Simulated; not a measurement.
In plane-wave PAW PBEsol, Rb in the bcc (W type) structure (Im-3m) relaxes to a = 5.573 Å.

Electronic character: metallic (no gap).

Measured, for comparison: a (Å) 5.576 [static lattice; 0 K; as given in Gábor I. Csonka, John P. Perdew, Adrienn Ruzsinszky et al., Physical Review B (2009), arXiv:0903.4037] against 5.573. The calculation is for a static lattice.

The cell was relaxed with PBEsol under the symmetry of its start. Spin–orbit coupling is left out wherever it is not named.

Potentials: the later of the program's two PAW sets.
